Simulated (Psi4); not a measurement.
# CH5N (methylamine) at SVWN5/aug-cc-pVDZ

Aim: the vertical ionisation energy of CH5N (methylamine) at SVWN5/aug-cc-pVDZ, from 2 runs. 

The calculation is run with Psi4 1.11.

4 further runs of the same task are left out: 3 that didn't finish, 1 set aside as unsound or not needed.

**Measured values to compare with.**

NIST CCCBDB quotes, for the gas: dipole moment 1.31 D.

How close the calculation comes is told below.

### 1 The molecule

CH5N has 7 atoms, charge 0, and is taken as a singlet. As SMILES, `CN`. The shape is that of a PBE0-D4/def2-TZVP optimisation.

Bond lengths: C1–N2 1.453 Å, C1–H3 1.100 Å, C1–H4 1.092 Å, C1–H5 1.092 Å, N2–H6 1.012 Å, N2–H7 1.012 Å. Angles: C1–N2–H6 110.6°, C1–N2–H7 110.6°, N2–C1–H3 115.4°, N2–C1–H4 109.4°, N2–C1–H5 109.4°, H6–N2–H7 106.7°, H3–C1–H4 107.7°, H3–C1–H5 107.7°, H4–C1–H5 106.9°.

### 2 Energy and forces at SVWN5/aug-cc-pVDZ

job.inp

```
memory 1600 mb

molecule {
  0 1
  C
  N 1 r2
  H 1 r3 2 a3
  H 1 r4 3 a4 2 d4
  H 1 r5 4 a5 3 d5
  H 2 r6 1 a6 5 d6
  H 2 r7 6 a7 1 d7

  r2 = 1.452965
  r3 = 1.099826
  a3 = 115.35561
  r4 = 1.092377
  a4 = 107.73623
  d4 = 122.46097
  r5 = 1.092331
  a5 = 106.94629
  d5 = -115.59514
  r6 = 1.011827
  a6 = 110.64771
  d6 = -179.34126
  r7 = 1.011904
  a7 = 106.74206
  d7 = 120.44871
  units angstrom
  symmetry c1
  no_reorient
  no_com
}

set globals {
  basis aug-cc-pVDZ
  puream true
  e_convergence 1e-09
  d_convergence 1e-08
  scf_type pk
  dft_radial_points 99
  dft_spherical_points 590
}

E = gradient("scf", dft_functional={"name": "SVWN5", "x_functionals": {"LDA_X": {}}, "c_functionals": {"LDA_C_VWN": {}}})
```

Command:

```bash
$ psi4 -i job.inp -o job.out -n 1
```

job.out:

```text
[...]
  Running in c1 symmetry.
[...]
  Nuclear repulsion =   42.140878594563347
[...]
  Multiplicity = 1
[...]
  Nalpha       = 9
  Nbeta        = 9
[...]
    Number of basis functions: 91
[...]
   @RKS iter   1:   -94.49143948399762    4.46780e-02   1.12823e-02 DIIS/ADIIS
[...]
   @RKS iter  11:   -95.01139973350450   -6.99174e-12   5.76516e-09 DIIS
[...]
    Orbital Energies [Eh]
    ---------------------
    Doubly Occupied:
       1A    -13.845445     2A     -9.791305     3A     -0.799988
       4A     -0.593422     5A     -0.445552     6A     -0.399726
       7A     -0.361225     8A     -0.322240     9A     -0.199832
[...]
  @RKS Final Energy:   -95.01139973350450
   => Energetics <=
    Nuclear Repulsion Energy =             42.1408785945633468
    One-Electron Energy =                -211.6767666525314553
    Two-Electron Energy =                  87.8377193554149898
    DFT Exchange-Correlation Energy =     -13.3132310309513642
    Empirical Dispersion Energy =           0.0000000000000000
    VV10 Nonlocal Energy =                  0.0000000000000000
    Total Energy =                        -95.0113997335045042
[...]
 Multipole Moments:
 ------------------------------------------------------------------------------------
     Multipole            Electronic (a.u.)      Nuclear  (a.u.)        Total (a.u.)
 ------------------------------------------------------------------------------------
 L = 1.  Multiply by 2.5417464519 to convert [e a0] to [Debye]
 Dipole X            :          0.0001000           -0.0001713           -0.0000713
 Dipole Y            :         -0.2021197            0.6973995            0.4952797
 Dipole Z            :          1.0374764           -1.1706393           -0.1331628
 Magnitude           :                                                    0.5128688
[...]
  -Total Gradient:
     Atom            X                  Y                   Z
    ------   -----------------  -----------------  -----------------
       1        0.000039285722    -0.001228338784    -0.011790952973
       2       -0.000062424183     0.009848027358     0.010449032458
       3       -0.000008310696    -0.009138966671     0.004591906687
       4        0.008156304830     0.005489717061     0.003543348022
       5       -0.008180753833     0.005496984101     0.003554944404
       6        0.009966388624    -0.005249751539    -0.005183006759
       7       -0.009910490412    -0.005217448582    -0.005165193364
[...]
```

Run time: 35 s. Hardware: 1 thread of Intel Xeon at 2.50GHz (Skylake/Cascade Lake), shared host; peak memory 0.64 GiB.

### 3 The doublet cation

input.in

```
memory 1600 MB

molecule system {
  1 2
  C     -0.89535224    -0.26153810    -0.53195790
  N      1.51480446     0.73869394     0.32219830
  H     -1.86024640    -1.52387515     0.80785792
  H     -0.61831839    -1.30523383    -2.29129293
  H     -2.17412991     1.30258822    -0.95525656
  H      2.73632343    -0.68143524     0.70581271
  H      1.29691904     1.73061118     1.94244948
  units bohr
  symmetry c1
}

set {
  basis                aug-cc-pVDZ
  reference            uks
  puream               true
  e_convergence        1e-09
  d_convergence        1e-08
  scf_type             pk
  dft_radial_points    99
  dft_spherical_points 590
  maxiter              100
}

e_tot, wfn = gradient('scf', dft_functional={"name": "SVWN5", "x_functionals": {"LDA_X": {}}, "c_functionals": {"LDA_C_VWN": {}}}, return_wfn=True)
```

Command:

```bash
$ psi4 input.in input.out -n 1
```

input.out, shortened:

```text
[...]
  Running in c1 symmetry.
[...]
  Nuclear repulsion =   42.140878610050962
[...]
  Multiplicity = 2
[...]
  Nalpha       = 9
  Nbeta        = 8
[...]
    Number of basis functions: 91
[...]
   @UKS iter   1:   -94.41472378114143    1.21394e-01   7.69425e-03 DIIS/ADIIS
[...]
   @UKS iter  11:   -94.65676943875631   -9.64917e-12   4.70244e-09 DIIS
[...]
   @S^2 Observed:                7.519553674E-01
[...]
  @UKS Final Energy:   -94.65676943875631
   => Energetics <=
    Nuclear Repulsion Energy =             42.1408786100509616
    One-Electron Energy =                -206.0346580011253650
    Two-Electron Energy =                  82.2236495411742965
    DFT Exchange-Correlation Energy =     -12.9866395888561872
    Empirical Dispersion Energy =           0.0000000000000000
    VV10 Nonlocal Energy =                  0.0000000000000000
    Total Energy =                        -94.6567694387563137
[...]
 Multipole Moments:
 ------------------------------------------------------------------------------------
     Multipole            Electronic (a.u.)      Nuclear  (a.u.)        Total (a.u.)
 ------------------------------------------------------------------------------------
 L = 1.  Multiply by 2.5417464519 to convert [e a0] to [Debye]
 Dipole X            :          1.1670420           -1.0956830            0.0713590
 Dipole Y            :          0.5625225           -0.7749266           -0.2124040
 Dipole Z            :          0.2613583            0.2360721            0.4974304
 Magnitude           :                                                    0.5455682
[...]
  -Total Gradient:
     Atom            X                  Y                   Z
    ------   -----------------  -----------------  -----------------
       1       -0.042758349672    -0.041104017739     0.030541260536
       2        0.066152531498     0.047410895167    -0.015640469999
       3        0.003435308723     0.011724325805    -0.018898399799
       4       -0.003094828634     0.014552871911     0.007326630279
       5        0.011788129763    -0.010374463817    -0.005437644214
       6       -0.030886478913     0.010885637985     0.012307173272
       7       -0.004636209993    -0.033095303841    -0.010198323837
[...]
```

Wall time 56 s (1 thread of Intel Xeon at 2.50GHz (Skylake/Cascade Lake), shared host); peak memory 0.64 GiB.

### 4 Summary of results

At SVWN5/aug-cc-pVDZ:

| quantity | value |
| --- | --- |
| singlet CH5N: total energy | -95.01140 Eh |
| singlet CH5N: dipole moment | 1.30 D |
| singlet CH5N: HOMO energy | -5.44 eV |
| singlet CH5N: LUMO energy | -0.58 eV |
| singlet CH5N: HOMO–LUMO gap | 4.86 eV |
| singlet CH5N: largest force on an atom | 0.738 eV/Å |
| doublet cation: total energy | -94.65677 Eh |
| doublet cation: HOMO energy (highest over α and β) | -15.41 eV |
| doublet cation: LUMO energy (lowest over α and β) | -13.87 eV |
| doublet cation: ⟨S²⟩ | 0.752 |
| doublet cation: largest force on an atom | 4.262 eV/Å |
| vertical ionisation energy (to the doublet cation) | 9.650 eV |

Removing an electron at fixed nuclei costs 9.65 eV (223 kcal/mol). The largest force (singlet CH5N) is 0.74 eV/Å: the shape isn't a stationary point for this species at this level. −ε(HOMO) before ionisation, 5.44 eV, is 4.21 eV below this ionisation energy. At SVWN5/aug-cc-pVDZ: The measured dipole moment is 1.31 D (NIST CCCBDB); the computed value is within 0.01 D.
